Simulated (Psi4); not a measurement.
# OCS (carbonyl sulfide), step by step

We compute a structure relaxation (r2SCAN/cc-pVTZ), then the harmonic vibrations, then the energy (MP2-F12/cc-pVDZ-F12) of OCS (carbonyl sulfide). 

The calculation is run with Psi4 1.11.

**Experimental background.**

NIST CCCBDB quotes, for the gas: dipole moment 0.71 D.

How close the calculation comes is told below.

## (1) The system as given

The species is OCS (3 atoms), meant as a singlet with charge 0. As SMILES, `O=C=S`. Geometry: relaxed at GFN2-xTB. The run starts from this shape.

Bond lengths: O1–C2 1.154 Å, C2–S3 1.538 Å. Angles: O1–C2–S3 179.7°.

## (2) A structure relaxation at r2SCAN/cc-pVTZ (density fitting) (run 1)

Input file input.dat:

```
memory 1.6 GB

molecule {
  O      0.917690     0.682680     0.579560
  C      0.092740     0.066300     0.058350
  S     -1.010430    -0.748980    -0.637910
}

set {
  basis        cc-pVTZ
  geom_maxiter 60
}

opt('r2scan')
```

Started as:

```console
$ psi4 input.dat output.dat -n 1
```

output.dat:

```text
[...]
  Running in cs symmetry.
[...]
  Nuclear repulsion =   80.187879623294720
[...]
  Multiplicity = 1
[...]
  Nalpha       = 15
  Nbeta        = 15
[...]
    Number of basis functions: 94
[...]
   @DF-RKS iter   1:  -511.34026410679832   -6.49816e-02   9.37485e-03 ADIIS/DIIS
[...]
   @DF-RKS iter  14:  -511.52007895845804    1.70530e-13   9.71130e-10 DIIS
[...]
  @DF-RKS Final Energy:  -511.52007895845804
   => Energetics <=
    Nuclear Repulsion Energy =             79.3410702632043296
    One-Electron Energy =                -861.3304267863619543
    Two-Electron Energy =                 310.0305438474837274
    DFT Exchange-Correlation Energy =     -39.5612662827841319
    Empirical Dispersion Energy =           0.0000000000000000
    VV10 Nonlocal Energy =                  0.0000000000000000
    Total Energy =                       -511.5200789584580434
[...]
 Multipole Moments:
 ------------------------------------------------------------------------------------
     Multipole            Electronic (a.u.)      Nuclear  (a.u.)        Total (a.u.)
 ------------------------------------------------------------------------------------
 L = 1.  Multiply by 2.5417464519 to convert [e a0] to [Debye]
 Dipole X            :         -0.0000095            0.0000026           -0.0000068
 Dipole Y            :          0.0000000            0.0000000            0.0000000
 Dipole Z            :         -0.2342749           -0.0193131           -0.2535880
 Magnitude           :                                                    0.2535880
[...]
  -Total Gradient:
     Atom            X                  Y                   Z
    ------   -----------------  -----------------  -----------------
       1        0.000011981030     0.000000000000    -0.000140953948
       2       -0.000020588199     0.000000000000    -0.000372540780
       3        0.000009056801     0.000000000000    -0.000197477764
[...]
    Final optimized geometry and variables:
    Molecular point group: cs
    Full point group: C1v
    Geometry (in Angstrom), charge = 0, multiplicity = 1:
    O           -0.000142603945     0.000000000000     1.682482708514
    C           -0.000142603945     0.000000000000     0.523566088975
    S            0.000124864768     0.000000000000    -1.038217391617
    Psi4 run time: 0:00:44.86
[...]
```

The script printed:

```text
Optimizer: Optimization complete!
```

Wall time 47 s (1 thread of AMD EPYC 7R43 (Zen 3), shared host); peak memory 0.76 GiB.

The path in brief:

```csv
step,energy from the first frame kept (eV),largest force (eV/Å)
0,0.0000,1.2349
1,-0.0169,0.1942
2,-0.0175,0.0486
3,-0.0175,0.0192
```

After the run. Bond lengths: O1–C2 1.159 Å, C2–S3 1.562 Å. Angles: O1–C2–S3 180.0°.

## (3) Vibrational wavenumbers at r2SCAN/cc-pVTZ (density fitting) (run 2)

Input file job.py:

```python
import psi4

psi4.set_memory('1600 MB')
psi4.set_num_threads(1)
psi4.core.set_output_file('psi4.out', False)

geom = psi4.geometry("""
O      0.000000     0.000000    -1.293235
C      0.000000     0.000000    -0.134292
S      0.000000     0.000000     1.427527
""")

psi4.set_options(dict(basis='cc-pVTZ', reference='rks', t=600.0, rotational_symmetry_number=1))

energy_value, wavefunction = psi4.frequencies("r2scan", return_wfn=True)
print('E =', round(energy_value, 9))
print('wavenumbers / cm^-1:', wavefunction.frequencies().np.round(1))
for k in ('ZPVE', 'ENTHALPY', 'GIBBS FREE ENERGY'):
    print(f'{k}: {psi4.variable(k):.8f} Eh')
for k, v in sorted(psi4.core.scalar_variables().items()):
    print(f'{k:45s} {v:18.10f}')
```

Started as:

```console
$ python job.py
```

psi4.out:

```text
[...]
  Running in c2v symmetry.
[...]
  Nuclear repulsion =   79.339265802994248
[...]
  Multiplicity = 1
[...]
  Nalpha       = 15
  Nbeta        = 15
[...]
    Number of basis functions: 94
[...]
   @DF-RKS iter   1:  -511.35245471277813   -1.12967e-01   1.22466e-02 DIIS/ADIIS
[...]
  Running in cs symmetry.
[...]
   @DF-RKS iter  12:  -511.52007898491104   -1.02318e-12   2.92942e-09 DIIS
[...]
  @DF-RKS Final Energy:  -511.52007898491104
   => Energetics <=
    Nuclear Repulsion Energy =             79.3392568921266843
    One-Electron Energy =                -861.3268152125403958
    Two-Electron Energy =                 310.0286941484332601
    DFT Exchange-Correlation Energy =     -39.5612148129306220
    Empirical Dispersion Energy =           0.0000000000000000
    VV10 Nonlocal Energy =                  0.0000000000000000
    Total Energy =                       -511.5200789849110379
[...]
 Multipole Moments:
 ------------------------------------------------------------------------------------
     Multipole            Electronic (a.u.)      Nuclear  (a.u.)        Total (a.u.)
 ------------------------------------------------------------------------------------
 L = 1.  Multiply by 2.5417464519 to convert [e a0] to [Debye]
 Dipole X            :          0.0000000            0.0000000            0.0000000
 Dipole Y            :         -0.0001944            0.0000065           -0.0001879
 Dipole Z            :          0.2343005            0.0193136            0.2536140
 Magnitude           :                                                    0.2536141
[...]
  -Total Gradient:
     Atom            X                  Y                   Z
    ------   -----------------  -----------------  -----------------
       1        0.000000000000     0.000079383754     0.000084069962
       2        0.000000000000    -0.000136755095     0.000392156303
       3        0.000000000000     0.000059954470     0.000234037038
[...]
  ==> Harmonic Vibrational Analysis <==
[...]
  Freq [cm^-1]                 527.7788            527.7788            890.1230
[...]
  IR activ [km/mol]             2.6535              2.6535              5.9140
[...]
  Freq [cm^-1]                2129.1454
[...]
  IR activ [km/mol]            641.6014
[...]
  Total E_0, Enthalpy at 0 [K]                                                         -511.51079595 [Eh]
[...]
  Total H, Enthalpy at  600.00 [K]                                                     -511.50165265 [Eh]
[...]
  Total G, Gibbs energy at  600.00 [K]                                                 -511.56189018 [Eh]
[...]
```

The script printed:

```text
Warning: used thermodynamics relations inappropriate for low-frequency modes: ['527.7788' '527.7788']
E = -511.520079082
wavenumbers / cm^-1: [ 527.8  527.8  890.1 2129.1]
ZPVE: 0.00928314 Eh
ENTHALPY: -511.50165265 Eh
GIBBS FREE ENERGY: -511.56189018 Eh
CURRENT ENERGY                                   -511.5200790825
CURRENT REFERENCE ENERGY                         -511.5200790825
DD SOLVATION ENERGY                                 0.0000000000
DFT FUNCTIONAL TOTAL ENERGY                      -511.5200790825
DFT TOTAL ENERGY                                 -511.5200790825
DFT VV10 ENERGY                                     0.0000000000
DFT XC ENERGY                                     -39.5612151355
ENTHALPY                                         -511.5016526484
ENTHALPY CORRECTION                                 0.0184264341
FINDIF NUMBER                                       9.0000000000
GIBBS FREE ENERGY                                -511.5618901817
GIBBS FREE ENERGY CORRECTION                       -0.0418110992
GRID ELECTRONS ALPHA                               15.0000002916
GRID ELECTRONS BETA                                15.0000002916
GRID ELECTRONS TOTAL                               30.0000005832
NUCLEAR REPULSION ENERGY                           79.3392658030
ONE-ELECTRON ENERGY                              -861.3268329415
PCM POLARIZATION ENERGY                             0.0000000000
PE ENERGY                                           0.0000000000
SCF ITERATION ENERGY                             -511.5200790825
SCF ITERATIONS                                     12.0000000000
SCF TOTAL ENERGY                                 -511.5200790825
THERMAL ENERGY                                   -511.5035527347
THERMAL ENERGY CORRECTION                           0.0165263478
TWO-ELECTRON ENERGY                               310.0287031915
ZERO K ENTHALPY                                  -511.5107959458
ZPVE                                                0.0092831366
```

Wall time 1.9 min (1 thread of AMD EPYC 7R43 (Zen 3), shared host); peak memory 0.77 GiB.

## (4) A single-point energy at MP2-F12/cc-pVDZ-F12 (density fitting, density fitting for correlation) (run 3)

Input file input.inp:

```
memory 1600 MB

molecule mol {
  0 1
  O     -1.107621    -0.322735     1.283559
  C     -0.534454    -0.240928     0.279630
  S      0.238191    -0.130682    -1.073158
  symmetry c1
}

set {
  basis cc-pVDZ-F12
  freeze_core true
}

result = energy("mp2-f12")
```

Started as:

```console
$ psi4 input.inp input.out -n 1
```

input.out:

```text
[...]
  Running in c1 symmetry.
[...]
  Nuclear repulsion =   79.341067893186477
[...]
  Multiplicity = 1
[...]
  Nalpha       = 15
  Nbeta        = 15
[...]
    Number of basis functions: 99
[...]
   @DF-RHF iter   1:  -510.27278024571115   -6.16014e-01   4.16047e-03 DIIS/ADIIS
[...]
   @DF-RHF iter  11:  -510.33613406148049   -1.68257e-11   6.29936e-09 DIIS
[...]
    Orbital Energies [Eh]
    ---------------------
    Doubly Occupied:
       1A    -91.993148     2A    -20.660101     3A    -11.440982
       4A     -8.996570     5A     -6.678745     6A     -6.674914
       7A     -6.674914     8A     -1.508002     9A     -1.093302
      10A     -0.780410    11A     -0.658986    12A     -0.658986
      13A     -0.639094    14A     -0.421331    15A     -0.421331
[...]
  @DF-RHF Final Energy:  -510.33613406148049
   => Energetics <=
    Nuclear Repulsion Energy =             79.3410678931864766
    One-Electron Energy =                -860.7527702798456630
    Two-Electron Energy =                 271.0755683251786650
    Total Energy =                       -510.3361340614804931
[...]
 Multipole Moments:
 ------------------------------------------------------------------------------------
     Multipole            Electronic (a.u.)      Nuclear  (a.u.)        Total (a.u.)
 ------------------------------------------------------------------------------------
 L = 1.  Multiply by 2.5417464519 to convert [e a0] to [Debye]
 Dipole X            :         -0.0000272            0.0000026           -0.0000246
 Dipole Y            :          0.0000033           -0.0000003            0.0000030
 Dipole Z            :         -0.3002199           -0.0193131           -0.3195330
 Magnitude           :                                                    0.3195330
[...]
```

It took 41 s on 1 thread of AMD EPYC 7R43 (Zen 3), shared host; peak memory 1.4 GiB.

## (5) What came out

| quantity | value |
| --- | --- |
| run 1, r2SCAN/cc-pVTZ: total energy at the end | -511.52008 Eh |
| run 1, r2SCAN/cc-pVTZ: dipole moment | 0.64 D |
| run 1, r2SCAN/cc-pVTZ: HOMO energy | -7.74 eV |
| run 1, r2SCAN/cc-pVTZ: LUMO energy | -1.59 eV |
| run 1, r2SCAN/cc-pVTZ: HOMO–LUMO gap | 6.15 eV |
| run 2, r2SCAN/cc-pVTZ: lowest harmonic wavenumber | 528 cm⁻¹ |
| run 2, r2SCAN/cc-pVTZ: highest harmonic wavenumber | 2129 cm⁻¹ |
| run 2, r2SCAN/cc-pVTZ: zero-point energy | 24.4 kJ/mol |
| run 2, r2SCAN/cc-pVTZ: ideal-gas entropy at 600 K (symmetry number 1 as used) | 63.0 cal/(mol K) |
| run 3, MP2-F12/cc-pVDZ-F12: total energy | -510.96229 Eh |
| run 3, MP2-F12/cc-pVDZ-F12: HOMO energy (Hartree–Fock orbitals) | -11.47 eV |
| run 3, MP2-F12/cc-pVDZ-F12: LUMO energy (Hartree–Fock orbitals) | 1.41 eV |
| run 3, MP2-F12/cc-pVDZ-F12: HOMO–LUMO gap (Hartree–Fock orbitals) | 12.88 eV |
| run 3, MP2-F12/cc-pVDZ-F12: correlation energy (7 core orbitals frozen) | -615.1 mEh |

**Reading.** The optimisation (run 1, r2SCAN/cc-pVTZ) took 4 steps and changed the energy by -0.017 eV. All 4 modes (run 2, r2SCAN/cc-pVTZ) are real, so the shape is a minimum at this level. At r2SCAN/cc-pVTZ: Experiment gives 0.71 D for the dipole moment (NIST CCCBDB), so the computed value is 0.07 D (9 %) too low.
